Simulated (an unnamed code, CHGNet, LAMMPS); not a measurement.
# How well does each level of theory give the vacancy formation energy of fcc Cu?

Reference value: 1.35 ± 0.07 eV (measured, midpoint of the printed range, monovacancy, our sources range from 1.05 to 1.35; as tabulated in Mehl and Papaconstantopoulos (1996), arXiv:mtrl-th/9602003).

```
level (code)       value (eV)  difference (eV)
-----------------  ----------  ---------------
EAM smf7 (LAMMPS)        1.20            -0.15
CHGNet-r²SCAN            0.60            -0.75
PBE (unnamed code)             1.10            -0.25
HSE06 (unnamed code)           1.09            -0.26
```

Leaving aside EAM smf7 (such potentials are often fitted to it), HSE06 (doubt noted below): Of the ranked levels PBE (-0.25 eV) comes nearest. Among them CHGNet-r²SCAN (-0.75 eV) misses by most.

Sites in the supercell: EAM smf7 256, CHGNet-r²SCAN 108, PBE 108, HSE06 108. HSE06: the k mesh is coarse. HSE06: exact exchange on metals is sensitive to the k mesh and can open a false gap. Each level is taken at its own relaxed cell. The unnamed code's density-functional and Hartree–Fock values are scalar-relativistic unless marked +SOC, with PAW data made under PBE.

Empirical potentials (EAM smf7) are fitted to chosen data: where that held the value shown, agreement is built in, and what lay outside the fit can be far off. Machine-learned potentials (CHGNet-r²SCAN) are trained on DFT data: a solid inside that data is no test of them.

Differences are worked out from the printed values. The calculated energies are static, while vacancies are measured at high temperature, so part of each difference may be thermal. The reference also lies at the top of the sources' range: against the lower end, 1.05 eV, PBE and HSE06 would come out slightly too high instead of too low.

The unnamed code is a first-principles code.
